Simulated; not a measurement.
# AlN (triplet): correlated methods under varied settings at distance Al1–N2 = 3.357 Å, part 2 of 2

Gaussian basis; the settings change from run to run. The steps go on from the part before.

## 8. MRCISD+Q(4,3)/6-31G

File in.yaml:

```yaml
crystal:
  periodic: [false, false, false]
  atoms:
    - {symbol: Al, position_ang: [0.000000, 0.000000, 0.000000]}
    - {symbol: N, position_ang: [0.000000, 0.000000, 3.357000]}
basis:
  gaussian: {orbitals: 6-31G, point_charges: [{charge: 0.50, position_ang: [2.660, -0.883, 0.677]}]}
magnetization: {spin_polarized: false, initial_magnetization: 2}
correlation: {method: fic_mrcisd_q, electrons: all, active_space: {window: {electrons: 4, orbitals: 3}}}
```

Launch:

```
$ dft run in.yaml --threads 1 --pin off --events-out ev --progress --plain --max-ram 2393MiB
```

The program printed:

```text
Functional definition: HF
  name "HF"
  cite "Fock, Z. Phys. 61, 126 (1930) doi:10.1007/BF01340294"
  parent pbe
  exchange = exact_x
  correlation = 0
270 factors; integrals over basis functions are off by at most 2.7e-4 eV
mean field evaluation 1: about -8056.2588 eV, gradient 1.7e1 eV
mean field evaluation 2: about -8056.2691 eV, gradient 1.7e1 eV
mean field evaluation 4: about -8041.2238 eV, gradient 4.2e1 eV
mean field evaluation 8: about -8057.6413 eV, gradient 4.3e0 eV
mean field evaluation 16: about -8057.7340 eV, gradient 1.1e-1 eV
mean field evaluation 32: about -8057.7373 eV, gradient 1.3e-2 eV
mean field evaluation 64: about -8057.7625 eV, gradient 8.0e-2 eV
mean field evaluation 96: about -8057.7152 eV, gradient 1.5e0 eV
mean field evaluation 128: about -8057.1035 eV, gradient 3.2e-1 eV
mean field evaluation 160: about -8057.7408 eV, gradient 9.5e-2 eV
mean field evaluation 192: about -8057.7754 eV, gradient 8.4e-2 eV
mean field evaluation 224: about -8057.6512 eV, gradient 1.0e0 eV
mean field evaluation 256: about -8057.7349 eV, gradient 1.2e-1 eV
mean field evaluation 288: about -8053.5254 eV, gradient 2.1e1 eV
mean field evaluation 320: about -8056.5873 eV, gradient 3.6e0 eV
mean field evaluation 352: about -8057.7373 eV, gradient 5.3e-3 eV
mean field evaluation 384: about -8052.8353 eV, gradient 2.7e1 eV
mean field -8058.32217784 eV, -296.1378779086 hartree, gradient 2.4e-6 eV, S^2 2.000000; 23 other end points of the search recorded, 0 dependent functions left out
[... 1 line left out ...]
state -8058.32217784 eV, -296.1378779086 hartree
contracted CI cycle   1: correlation 0.00000000 eV, 0.0000000000 hartree, residual 1.32e1 eV
contracted CI cycle   2: correlation -3.31482327 eV, -0.1218175081 hartree, residual 3.45e0 eV
contracted CI cycle   3: correlation -3.71677036 eV, -0.1365887916 hartree, residual 2.06e0 eV
contracted CI cycle   4: correlation -3.84936258 eV, -0.1414614656 hartree, residual 9.80e-1 eV
contracted CI cycle   5: correlation -3.87842477 eV, -0.1425294815 hartree, residual 3.64e-1 eV
contracted CI cycle   6: correlation -3.88213644 eV, -0.1426658828 hartree, residual 2.01e-1 eV
contracted CI cycle   7: correlation -3.88374800 eV, -0.1427251066 hartree, residual 1.68e-1 eV
contracted CI cycle   8: correlation -3.88493879 eV, -0.1427688671 hartree, residual 1.24e-1 eV
contracted CI cycle   9: correlation -3.88538393 eV, -0.1427852259 hartree, residual 8.08e-2 eV
contracted CI cycle  10: correlation -3.88560276 eV, -0.1427932676 hartree, residual 5.30e-2 eV
contracted CI cycle  11: correlation -3.88567836 eV, -0.1427960458 hartree, residual 2.95e-2 eV
contracted CI cycle  12: correlation -3.88570019 eV, -0.1427968480 hartree, residual 1.43e-2 eV
contracted CI cycle  13: correlation -3.88570573 eV, -0.1427970517 hartree, residual 7.61e-3 eV
contracted CI cycle  14: correlation -3.88570707 eV, -0.1427971011 hartree, residual 3.37e-3 eV
contracted CI cycle  15: correlation -3.88570733 eV, -0.1427971105 hartree, residual 1.47e-3 eV
contracted CI cycle  16: correlation -3.88570738 eV, -0.1427971123 hartree, residual 6.07e-4 eV
contracted CI cycle  17: correlation -3.88570738 eV, -0.1427971126 hartree, residual 2.35e-4 eV
contracted CI cycle  18: correlation -3.88570739 eV, -0.1427971126 hartree, residual 1.26e-4 eV
state -8058.32217784 eV, -296.1378779086 hartree; corrected -8063.61707154 eV, -296.3324616630 hartree
state -8057.77616849 eV, -296.1178124351 hartree
contracted CI cycle   1: correlation 0.00000000 eV, 0.0000000000 hartree, residual 1.19e1 eV
contracted CI cycle   2: correlation -2.33377985 eV, -0.0857648277 hartree, residual 2.99e0 eV
contracted CI cycle   3: correlation -2.45654950 eV, -0.0902765290 hartree, residual 1.03e0 eV
contracted CI cycle   4: correlation -2.49302920 eV, -0.0916171332 hartree, residual 1.05e0 eV
contracted CI cycle   5: correlation -2.59693805 eV, -0.0954357130 hartree, residual 1.86e0 eV
contracted CI cycle   6: correlation -2.72303971 eV, -0.1000698637 hartree, residual 1.44e0 eV
[... 222 lines left out ...]
contracted CI cycle 229: correlation -2.36965921 eV, -0.0870833696 hartree, residual 1.09e-3 eV
contracted CI cycle 230: correlation -2.36965925 eV, -0.0870833713 hartree, residual 7.78e-4 eV
contracted CI cycle 231: correlation -2.36965928 eV, -0.0870833722 hartree, residual 6.31e-4 eV
contracted CI cycle 232: correlation -2.36965930 eV, -0.0870833732 hartree, residual 7.10e-4 eV
contracted CI cycle 233: correlation -2.36965935 eV, -0.0870833749 hartree, residual 1.12e-3 eV
contracted CI cycle 234: correlation -2.36965973 eV, -0.0870833890 hartree, residual 5.65e-3 eV
contracted CI cycle 235: correlation -2.36965912 eV, -0.0870833664 hartree, residual 1.87e-3 eV
contracted CI cycle 236: correlation -2.36965921 eV, -0.0870833696 hartree, residual 7.66e-4 eV
contracted CI cycle 237: correlation -2.36965923 eV, -0.0870833704 hartree, residual 4.69e-4 eV
contracted CI cycle 238: correlation -2.36965924 eV, -0.0870833708 hartree, residual 3.46e-4 eV
contracted CI cycle 239: correlation -2.36965925 eV, -0.0870833711 hartree, residual 3.42e-4 eV
contracted CI cycle 240: correlation -2.36965925 eV, -0.0870833714 hartree, residual 4.52e-4 eV
contracted CI cycle 241: correlation -2.36965928 eV, -0.0870833723 hartree, residual 9.91e-4 eV
contracted CI cycle 242: correlation -2.36965910 eV, -0.0870833656 hartree, residual 3.31e-3 eV
contracted CI cycle 243: correlation -2.36965921 eV, -0.0870833699 hartree, residual 6.25e-4 eV
contracted CI cycle 244: correlation -2.36965922 eV, -0.0870833703 hartree, residual 3.43e-4 eV
contracted CI cycle 245: correlation -2.36965923 eV, -0.0870833705 hartree, residual 2.32e-4 eV
contracted CI cycle 246: correlation -2.36965923 eV, -0.0870833706 hartree, residual 1.89e-4 eV
contracted CI cycle 247: correlation -2.36965923 eV, -0.0870833706 hartree, residual 2.02e-4 eV
contracted CI cycle 248: correlation -2.36965924 eV, -0.0870833708 hartree, residual 3.12e-4 eV
contracted CI cycle 249: correlation -2.36965926 eV, -0.0870833715 hartree, residual 1.17e-3 eV
contracted CI cycle 250: correlation -2.36965922 eV, -0.0870833700 hartree, residual 6.18e-4 eV
contracted CI cycle 251: correlation -2.36965923 eV, -0.0870833703 hartree, residual 2.42e-4 eV
contracted CI cycle 252: correlation -2.36965923 eV, -0.0870833704 hartree, residual 1.48e-4 eV
contracted CI cycle 253: correlation -2.36965923 eV, -0.0870833704 hartree, residual 1.09e-4 eV
contracted CI cycle 254: correlation -2.36965923 eV, -0.0870833704 hartree, residual 1.00e-4 eV
contracted CI cycle 255: correlation -2.36965923 eV, -0.0870833705 hartree, residual 1.41e-4 eV
contracted CI cycle 256: correlation -2.36965923 eV, -0.0870833706 hartree, residual 3.20e-4 eV
contracted CI cycle 257: correlation -2.36965921 eV, -0.0870833699 hartree, residual 1.09e-3 eV
contracted CI cycle 258: correlation -2.36965923 eV, -0.0870833703 hartree, residual 2.10e-4 eV
contracted CI cycle 259: correlation -2.36965923 eV, -0.0870833704 hartree, residual 1.18e-4 eV
contracted CI cycle 260: correlation -2.36965923 eV, -0.0870833704 hartree, residual 8.16e-5 eV
contracted CI cycle 261: correlation -2.36965923 eV, -0.0870833704 hartree, residual 6.44e-5 eV
contracted CI cycle 262: correlation -2.36965923 eV, -0.0870833704 hartree, residual 6.29e-5 eV
contracted CI cycle 263: correlation -2.36965923 eV, -0.0870833704 hartree, residual 8.94e-5 eV
contracted CI cycle 264: correlation -2.36965923 eV, -0.0870833705 hartree, residual 2.64e-4 eV
contracted CI cycle 265: correlation -2.36965923 eV, -0.0870833703 hartree, residual 2.33e-4 eV
contracted CI cycle 266: correlation -2.36965923 eV, -0.0870833704 hartree, residual 8.04e-5 eV
contracted CI cycle 267: correlation -2.36965923 eV, -0.0870833704 hartree, residual 4.68e-5 eV
contracted CI cycle 268: correlation -2.36965923 eV, -0.0870833704 hartree, residual 3.51e-5 eV
contracted CI cycle 269: correlation -2.36965923 eV, -0.0870833704 hartree, residual 3.40e-5 eV
contracted CI cycle 270: correlation -2.36965923 eV, -0.0870833704 hartree, residual 4.07e-5 eV
contracted CI cycle 271: correlation -2.36965923 eV, -0.0870833704 hartree, residual 7.90e-5 eV
contracted CI cycle 272: correlation -2.36965922 eV, -0.0870833700 hartree, residual 2.65e-3 eV
contracted CI cycle 273: correlation -2.36965923 eV, -0.0870833704 hartree, residual 7.66e-5 eV
contracted CI cycle 274: correlation -2.36965923 eV, -0.0870833704 hartree, residual 3.87e-5 eV
contracted CI cycle 275: correlation -2.36965923 eV, -0.0870833704 hartree, residual 2.52e-5 eV
state -8057.77616849 eV, -296.1178124351 hartree; corrected -8060.98780520 eV, -296.2358379075 hartree
state -8058.32217784 eV, -296.1378779086 hartree; corrected -8063.61707154 eV, -296.3324616630 hartree
WARN: 1 active orbitals are nearly empty or full. The corrections depend on them more than the energy does, and are more stable in an active space without them
Total energy: -8063.61707154 eV, -296.3324616630 hartree
```

It took 3.5 s on 1 thread of Arm Neoverse V1, shared host.

From the report: 9 determinants; active occupations 2.00, 1.00, 1.00. The report marks this result as in doubt.

## 9. BCCD on UHF/STO-3G

File in.yaml:

```yaml
crystal:
  periodic: [false, false, false]
  atoms:
    - {symbol: Al, position_ang: [0.000000, 0.000000, 0.000000]}
    - {symbol: N, position_ang: [0.000000, 0.000000, 3.357000]}
basis:
  gaussian: {orbitals: STO-3G}
magnetization: {spin_polarized: true, initial_magnetization: 2}
correlation: {method: bccd, electrons: all, diis_vectors: 12}
```

The command is unchanged.

The program printed (excerpt; [...] marks lines left out):

```text
Functional definition: HF
  name "HF"
  cite "Fock, Z. Phys. 61, 126 (1930) doi:10.1007/BF01340294"
  parent pbe
[...]
150 factors; integrals over basis functions are off by at most 2.1e-5 eV
[...]
mean field -7961.51518150 eV, -292.5802864115 hartree, gradient 2.2e-6 eV, S^2 2.965067; 17 other end points of the search recorded, 0 dependent functions left out
determinant -7961.51518150 eV, -292.5802864115 hartree, with singles and doubles -7962.36779011 eV, -292.6116192000 hartree
determinant -7961.43980244 eV, -292.5775162819 hartree, with singles and doubles -7962.27932462 eV, -292.6083681531 hartree
determinant -7959.36880589 eV, -292.5014085625 hartree, with singles and doubles -7958.70919274 eV, -292.4771682262 hartree
determinant -7959.21195041 eV, -292.4956442300 hartree, with singles and doubles -7958.47948116 eV, -292.4687264815 hartree
[...]
determinant -7959.20425690 eV, -292.4953614986 hartree, with singles and doubles -7959.78315513 eV, -292.5166356163 hartree
determinant -7959.20423398 eV, -292.4953606563 hartree, with singles and doubles -7959.81084821 eV, -292.5176533182 hartree
determinant -7959.14033002 eV, -292.4930122292 hartree, with singles and doubles -7959.98821015 eV, -292.5241712492 hartree
determinant -7961.51518150 eV, -292.5802864115 hartree, with singles and doubles -7962.40160113 eV, -292.6128617320 hartree
determinant -7961.43980244 eV, -292.5775162819 hartree, with singles and doubles -7962.27928546 eV, -292.6083667140 hartree
reference -7961.51518150 eV, -292.5802864115 hartree; 11, 9 occupied and 3, 5 virtual orbitals, 150 factors
second order -0.54037717 eV of doubles, -0.00000000 eV of singles
cycle   1  -0.89626305 eV  change   -9.8e-3 eV  update   1.6e-2
[...]
cycle  18  -0.88643248 eV  change   -1.0e-5 eV  update   1.5e-6
Total energy: -7962.40161398 eV, -292.6128622042 hartree
```

Wall time 1.2 s (1 thread of Arm Neoverse V1, shared host).

From the report: ⟨S²⟩ of the determinant 2.965 (pure triplet: 2.00); correlation -0.8864 eV; largest double amplitude 0.27. The determinant is far from a pure spin state, so its energy mixes those of several spin states (harmless only where they are near-degenerate, as at dissociation).

## 10. CASCI(6,7)/6-31G

File in.yaml:

```yaml
crystal:
  periodic: [false, false, false]
  atoms:
    - {symbol: Al, position_ang: [0.000000, 0.000000, 0.000000]}
    - {symbol: N, position_ang: [0.000000, 0.000000, 3.357000]}
basis:
  gaussian: {orbitals: 6-31G}
magnetization: {spin_polarized: false, initial_magnetization: 2}
correlation: {active_space: {window: {electrons: 6, orbitals: 7}, fixed_orbitals: true}}
output: {forces: true}
```

Launched as before.

The program printed (excerpt; [...] marks lines left out):

```text
Functional definition: HF
  name "HF"
  cite "Fock, Z. Phys. 61, 126 (1930) doi:10.1007/BF01340294"
  parent pbe
[...]
270 factors; integrals over basis functions are off by at most 2.7e-4 eV
[...]
mean field -8058.63441210 eV, -296.1493523061 hartree, gradient 1.7e-6 eV, S^2 2.000000; 19 other end points of the search recorded, 0 dependent functions left out
reference -8058.63441210 eV, -296.1493523061 hartree; 11, 9 occupied and 11, 13 virtual orbitals, 270 factors
state -8060.57406636 eV, -296.2206332856 hartree
[...]
Total energy: -8060.57406636 eV, -296.2206332856 hartree
Atom 0 at     0.000000     0.000000     0.000000 Å, force     0.000000    -0.000000     0.317771 eV/Å
Atom 1 at     0.000000     0.000000     3.357000 Å, force    -0.000000     0.000000    -0.317771 eV/Å
Dipole moment:    -0.000000    -0.000000     0.028119 e Å
```

Run time: 0.66 s. Hardware: 1 thread of Arm Neoverse V1, shared host.

From the report: 296 determinants; active occupations 1.95, 1.54, 1.00, 1.00, 0.47, 0.03, 0.03.

## 11. All runs side by side

Where basis and cores are those of an earlier FCI/6-31G run (-8062.9885 eV), and the state is the same kind, the miss against it is given. † marks a result that the program doubts.

```
                                         level         correlated  functions  energy (eV)  from FCI (meV)    time
NEVPT2(4,4)/6-31++G** (mean of several states)  outside noble gas         42   -8062.5502                   4.1 s
                           CASSCF(4,4)/cc-pVDZ                            32   -8061.6599                   2.4 s
                          CASCI(4,4)/cc-pVDZ †                            32   -8059.3273                   1.1 s
                                    CISD/6-31G  outside noble gas         22   -8062.3220           666.5   1.5 s
                             CASSCF(4,3)/6-31G                            22   -8058.6344          4354.1   2.3 s
                         CCSD on ROHF/STO-3G †            valence         14   -7962.2671                   1.3 s
 MRCISD+Q(4,3)/6-31G (beside a point charge) †                all         22   -8063.6171                   3.5 s
                            BCCD on UHF/STO-3G                all         14   -7962.4016                   1.2 s
                              CASCI(6,7)/6-31G                            22   -8060.5741          2414.4  0.66 s
```

## 12. Outcome

What follows sums up all 2 parts.

| quantity | value |
| --- | --- |
| runs | 9 |
| quickest | CASCI(6,7)/6-31G, 0.66 s |
| slowest | NEVPT2(4,4)/6-31++G** (mean of several states), 4.1 s |

Total energies in different bases, with other cores or another treatment of relativity can't be set against each other. NEVPT2(4,4)/6-31++G** (mean of several states) took 6 times as long as CASCI(6,7)/6-31G; the jobs differ in more than the method. Hartree-Fock, CASSCF and CASCI lack dynamic correlation by design.
